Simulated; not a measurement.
# C₃H₅FS: single points with varied inputs, part 2 of 2

Gaussian basis; the settings change from run to run. The steps go on from the part before.

### Step 6. RPA/6-31G

Options: charge +1, multiplicity 2, atoms shaken by 0.08 Å.

Input file in.yaml:

```yaml
crystal:
  periodic: [false, false, false]
  atoms:
    - {symbol: C, position_ang: [-0.423447, 1.117543, 1.150569]}
    - {symbol: C, position_ang: [0.194498, 0.317131, 0.693697]}
    - {symbol: F, position_ang: [1.354119, -0.208897, 1.006490]}
    - {symbol: C, position_ang: [-0.321033, -0.707385, -0.642570]}
    - {symbol: S, position_ang: [0.541622, -0.442744, -2.169229]}
    - {symbol: H, position_ang: [0.088557, 1.621148, 1.946100]}
    - {symbol: H, position_ang: [-1.316260, 1.297028, 0.813084]}
    - {symbol: H, position_ang: [-1.383590, -0.462574, -0.830731]}
    - {symbol: H, position_ang: [-0.368034, -1.767178, -0.284698]}
    - {symbol: H, position_ang: [1.712078, -0.942699, -1.740017]}
basis:
  gaussian: {orbitals: 6-31G}
total_charge: 1
magnetization: {spin_polarized: true, initial_magnetization: 1}
hamiltonian: {xc: {name: HSE06}}
correlation: {method: rpa}
```

Started as:

```bash
> dft run in.yaml --threads 4 --pin off --events-out ev --progress --plain --max-ram 10444MiB
```

What it wrote, cut to the lines that bear on the results:

```text
Functional definition: HSE06
  name "HSE06"
  cite "Heyd, Scuseria & Ernzerhof, J. Chem. Phys. 118, 8207 (2003) doi:10.1063/1.1564060"
  cite "Krukau, Vydrov, Izmaylov & Scuseria, J. Chem. Phys. 125, 224106 (2006) doi:10.1063/1.2404663"
  cite "Heyd & Scuseria, J. Chem. Phys. 120, 7274 (2004) doi:10.1063/1.1668634"
  cite "Ernzerhof & Perdew, J. Chem. Phys. 109, 3313 (1998) doi:10.1063/1.476928"
  cite "Perdew, Burke & Ernzerhof, Phys. Rev. Lett. 77, 3865 (1996) doi:10.1103/PhysRevLett.77.3865"
  parent pbe
[...]
  # The whole range is PBE's own exchange, as in plane waves. The composition of these papers is wPBEh.
[...]
756 factors; integrals over basis functions are off by at most 2.7e-4 eV
104 factors; integrals over basis functions are off by at most 2.9e-7 eV
[...]
mean field -16717.60997621 eV, -614.3608350227 hartree, gradient 1.0e-5 eV, S^2 0.752674; 5 other end points of the search recorded, 0 dependent functions left out
9 core orbitals not correlated: weight in the atoms' cores, before any rotation towards them, 1.000 or more for the frozen orbitals, at most 0.000 for the correlated occupied ones
reference -16676.34891213 eV, -612.8445188854 hartree; 15, 14 occupied and 35, 36 virtual orbitals, 756 factors
Total energy: -16693.64882129 eV, -613.4802788207 hartree
```

It took 3 s on 4 threads, shared host.

⟨S²⟩ 0.753.

### Step 7. SPW92/6-31++G**

Input file in.yaml:

```yaml
crystal:
  periodic: [false, false, false]
  atoms:
    - {symbol: C, position_ang: [-0.482070, 1.145064, 1.136016]}
    - {symbol: C, position_ang: [0.164578, 0.159598, 0.541206]}
    - {symbol: F, position_ang: [1.409290, -0.162998, 0.936639]}
    - {symbol: C, position_ang: [-0.309983, -0.707469, -0.561200]}
    - {symbol: S, position_ang: [0.616544, -0.480870, -2.110123]}
    - {symbol: H, position_ang: [-0.025187, 1.706769, 1.939490]}
    - {symbol: H, position_ang: [-1.481375, 1.403892, 0.816729]}
    - {symbol: H, position_ang: [-1.345314, -0.465480, -0.798923]}
    - {symbol: H, position_ang: [-0.264036, -1.757907, -0.265495]}
    - {symbol: H, position_ang: [1.800753, -0.891899, -1.631539]}
basis:
  gaussian: {orbitals: "6-31++G**"}
hamiltonian: {xc: {name: SPW92}}
output: {forces: true}
```

The command is unchanged.

What it wrote, cut to the lines that bear on the results:

```text
Functional definition: SPW92
  name "SPW92"
  cite "Dirac, Proc. Camb. Phil. Soc. 26, 376 (1930) doi:10.1017/S0305004100016108"
  cite "Slater, Phys. Rev. 81, 385 (1951) doi:10.1103/PhysRev.81.385"
  cite "Perdew & Wang, Phys. Rev. B 45, 13244 (1992) doi:10.1103/PhysRevB.45.13244"
[...]
1285 factors; their error is unknown
[...]
mean field -16659.43786499 eV, -612.2230493657 hartree, gradient 4.3e-5 eV, S^2 0.000000; 0 other end points of the search recorded, 0 dependent functions left out
[...]
reference -16659.43794275 eV, -612.2230522236 hartree; 24, 24 occupied and 105, 105 virtual orbitals, 1285 factors
Total energy: -16659.43794275 eV, -612.2230522236 hartree
Atom 0 at    -0.482070     1.145064     1.136016 Å, force    -0.063695     0.154271     0.133587 eV/Å
Atom 1 at     0.164578     0.159598     0.541206 Å, force    -0.083881    -0.450954    -0.481773 eV/Å
Atom 2 at     1.409290    -0.162998     0.936639 Å, force     0.300477    -0.095862     0.037234 eV/Å
Atom 3 at    -0.309983    -0.707469    -0.561200 Å, force     0.451978     0.339583     0.185254 eV/Å
Atom 4 at     0.616544    -0.480870    -2.110123 Å, force    -0.349157     0.191913    -0.352227 eV/Å
Atom 5 at    -0.025187     1.706769     1.939490 Å, force     0.193089     0.245042     0.349244 eV/Å
Atom 6 at    -1.481375     1.403892     0.816729 Å, force    -0.436562     0.115397    -0.144431 eV/Å
Atom 7 at    -1.345314    -0.465480    -0.798923 Å, force    -0.430525     0.098669    -0.085096 eV/Å
Atom 8 at    -0.264036    -1.757907    -0.265495 Å, force    -0.007374    -0.445895     0.136911 eV/Å
Atom 9 at     1.800753    -0.891899    -1.631539 Å, force     0.425651    -0.152164     0.221296 eV/Å
Dipole moment:    -0.245367    -0.070297     0.159412 e Å
```

It took 0.9 s on 4 threads, shared host.

Largest force 0.665 eV/Å, dipole 1.45 D.

### Step 8. B3LYP/cc-pVTZ-DK

Set apart from the defaults: unrestricted orbitals.

in.yaml: that of step 7 with these lines changed.

```diff
@@ -14,4 +14,4 @@
 basis:
-  gaussian: {orbitals: "6-31++G**"}
-hamiltonian: {xc: {name: SPW92}}
-output: {forces: true}
+  gaussian: {orbitals: cc-pVTZ-DK}
+magnetization: {spin_polarized: true, initial_magnetization: 0}
+hamiltonian: {xc: {name: B3LYP}}
```

Launched as before.

What it wrote, cut to the lines that bear on the results:

```text
Functional definition: B3LYP
  name "B3LYP"
  cite "Stephens, Devlin, Chabalowski & Frisch, J. Phys. Chem. 98, 11623 (1994) doi:10.1021/j100096a001"
  cite "Becke, Phys. Rev. A 38, 3098 (1988) doi:10.1103/PhysRevA.38.3098"
  cite "Lee, Yang & Parr, Phys. Rev. B 37, 785 (1988) doi:10.1103/PhysRevB.37.785"
  cite "Vosko, Wilk & Nusair, Can. J. Phys. 58, 1200 (1980) doi:10.1139/p80-159"
[...]
1227 factors; their error is unknown
[...]
mean field -16780.64989729 eV, -616.6775093925 hartree, gradient 1.5e-5 eV, S^2 0.000000; 0 other end points of the search recorded, 0 dependent functions left out
reference -16780.65013636 eV, -616.6775181779 hartree; 24, 24 occupied and 200, 200 virtual orbitals, 1227 factors
Total energy: -16780.65013636 eV, -616.6775181779 hartree
Relativity: scalar
```

It took 4.1 s on 4 threads, shared host; peak memory 0.7 GiB.

⟨S²⟩ 0.000.

### Step 9. CCSD/6-31++G**

Options: unrestricted orbitals.

in.yaml: that of step 8 with these lines changed.

```diff
@@ -14,4 +14,5 @@
 basis:
-  gaussian: {orbitals: cc-pVTZ-DK}
+  gaussian: {orbitals: "6-31++G**"}
 magnetization: {spin_polarized: true, initial_magnetization: 0}
-hamiltonian: {xc: {name: B3LYP}}
+hamiltonian: {xc: {name: HF}}
+correlation: {method: ccsd}
```

Launched as before.

What it wrote, cut to the lines that bear on the results:

```text
Functional definition: HF
  name "HF"
  cite "Fock, Z. Phys. 61, 126 (1930) doi:10.1007/BF01340294"
  parent pbe
[...]
1139 factors; integrals over basis functions are off by at most 1.0e-3 eV
[...]
mean field -16692.85027852 eV, -613.4509329152 hartree, gradient 1.2e-6 eV, S^2 0.000000; 2 other end points of the search recorded, 0 dependent functions left out
9 core orbitals not correlated: weight in the atoms' cores, before any rotation towards them, 1.000 or more for the frozen orbitals, at most 0.000 for the correlated occupied ones
reference -16692.85027852 eV, -613.4509329152 hartree; 15, 15 occupied and 105, 105 virtual orbitals, 1139 factors
second order -19.46891637 eV of doubles, -0.00000000 eV of singles
cycle   1  -20.03408656 eV  change   -5.7e-1 eV  update   1.1e-1
[...]
cycle   9  -20.69550182 eV  change   -1.1e-5 eV  update   2.3e-5
Total energy: -16713.54578034 eV, -614.2114785794 hartree
```

Run time: 17 s. Hardware: 4 threads, shared host; peak memory 1.8 GiB.

⟨S²⟩ 0.000, T1 0.012.

### Step 10. LC-wPBE/ANO-RCC-VTZP

This run has charge -1, multiplicity 2.

in.yaml: that of step 9 with these lines changed.

```diff
@@ -14,5 +14,5 @@
 basis:
-  gaussian: {orbitals: "6-31++G**"}
-magnetization: {spin_polarized: true, initial_magnetization: 0}
-hamiltonian: {xc: {name: HF}}
-correlation: {method: ccsd}
+  gaussian: {orbitals: ANO-RCC-VTZP}
+total_charge: -1
+magnetization: {spin_polarized: true, initial_magnetization: 1}
+hamiltonian: {xc: {name: LC-wPBE}}
```

The command is unchanged.

What it wrote, cut to the lines that bear on the results:

```text
Functional definition: LC-wPBE
  name "LC-wPBE"
  cite "Vydrov & Scuseria, J. Chem. Phys. 125, 234109 (2006) doi:10.1063/1.2409292"
  cite "Heyd & Scuseria, J. Chem. Phys. 120, 7274 (2004) doi:10.1063/1.1668634"
  cite "Ernzerhof & Perdew, J. Chem. Phys. 109, 3313 (1998) doi:10.1063/1.476928"
  cite "Perdew, Burke & Ernzerhof, Phys. Rev. Lett. 77, 3865 (1996) doi:10.1103/PhysRevLett.77.3865"
  parent pbe
[...]
1473 factors; their error is unknown
543 factors; integrals over basis functions are off by at most 4.6e-5 eV
[...]
mean field -16772.90036420 eV, -616.3927193040 hartree, gradient 1.2e-5 eV, S^2 0.750277; 6 other end points of the search recorded, 0 dependent functions left out
reference -16772.90036421 eV, -616.3927193044 hartree; 25, 24 occupied and 199, 200 virtual orbitals, 1473 factors
Total energy: -16772.90036421 eV, -616.3927193044 hartree
Relativity: scalar
```

Wall time 22 s (4 threads, shared host); peak memory 1.1 GiB.

⟨S²⟩ 0.750.

### Step 11. The runs in one table

```
               level  charge  multiplicity               geometry  functions  energy (eV)   time
 r2SCAN0/aug-cc-pVDZ      -1             2                relaxed        164   -16739.768   29 s
     wB97X/6-31++G**      -1             2  relaxed, point charge        129   -16743.789   66 s
        SVWN5/6-31G*       0             1   shaken, point charge         89   -16641.570  0.5 s
      PBE0-DH/6-31G*       0             3                relaxed         89   -16727.402  3.3 s
           RPA/6-31G       1             2                 shaken         59   -16693.649    3 s
     SPW92/6-31++G**       0             1                relaxed        129   -16659.438  0.9 s
    B3LYP/cc-pVTZ-DK       0             1                relaxed        224   -16780.650  4.1 s
      CCSD/6-31++G**       0             1                relaxed        129   -16713.546   17 s
LC-wPBE/ANO-RCC-VTZP      -1             2                relaxed        224   -16772.900   22 s
```

### Step 12. Summary of results

The summary covers parts 1 to 2.

| quantity | value |
| --- | --- |
| runs | 9 |
| quickest | SVWN5/6-31G*, 0.5 s |
| slowest | wB97X/6-31++G**, 66 s |
| spread of total energies, same state and geometry | 121.2 eV |

In words: Run time spans a factor of 131, from SVWN5/6-31G* to wB97X/6-31++G**. The jobs differ in tasks and options as well as level. Total energies at one charge and spin differ by 121 eV between levels, so only differences within one level mean anything. Some of these runs are scalar-relativistic and others not, which shifts the totals of all-electron atoms past neon by eV; core potentials, where a basis has them, take the core out of the total altogether. At the PBE0-D4/def2-TZVP geometry and in the same state, runs without warnings or point charges leave forces up to 0.67 eV/Å (SPW92/6-31++G**).
